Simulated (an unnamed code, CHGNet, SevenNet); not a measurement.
# How well does each level of theory give the volume per atom of rhombohedral A7 Sb?

Reference value: 29.68 Å³/atom (measured, copied from a table, unchecked, extrapolated to 0 K and zero-point effects removed; as tabulated in Lejaeghere et al. (2013), arXiv:1204.2733).

### Question
What do CHGNet 0.3.0, SevenNet-0, LDA, PBE, PBEsol, PBE-D3(BJ), PBE-D4, rVV10, r²SCAN, r²SCAN-D4, r²SCAN+rVV10, HSE06 give, and how far is each from the reference?

### Answer

```csv
level (code),value (Å³/atom),error (%)
CHGNet 0.3.0 (CHGNet),30.28,+2.0
SevenNet-0 (SevenNet),32.08,+8.1
LDA (unnamed code),29.13,-1.9
PBE (unnamed code),31.86,+7.3
PBEsol (unnamed code),29.79,+0.4
PBE-D3(BJ) (unnamed code),29.77,+0.3
PBE-D4 (unnamed code),29.77,+0.3
rVV10 (unnamed code),33.03,+11.3
r²SCAN (unnamed code),31.58,+6.4
r²SCAN-D4 (unnamed code),30.81,+3.8
r²SCAN+rVV10 (unnamed code),30.67,+3.3
HSE06 (unnamed code),31.14,+4.9
```

Nearest, and too close to rank with a margin of 1.0 % (twice that across the reference) picked here for doubts on the reference and the settings: PBE-D3(BJ) (+0.3 %), PBE-D4 (+0.3 %), PBEsol (+0.4 %), LDA (-1.9 %). rVV10 (+11.3 %) misses by most. Within 4 %: CHGNet 0.3.0, LDA, PBEsol, PBE-D3(BJ), PBE-D4, r²SCAN-D4, r²SCAN+rVV10.

LDA, PBE, PBEsol, r²SCAN, HSE06: the cell comes from a level without a dispersion term, which matters for the spacing of layers, chains or molecules. HSE06: hybrids on metals are sensitive to the k mesh and can open a false gap. Cutoffs and k meshes differ between the levels. The unnamed code's density-functional and Hartree–Fock values are scalar-relativistic unless marked +SOC, with PAW data made under PBE.

Machine-learned potentials (CHGNet 0.3.0, SevenNet-0) are trained on DFT data, which may include these solids.

Differences are worked out from the printed values.

The unnamed code is a first-principles code.
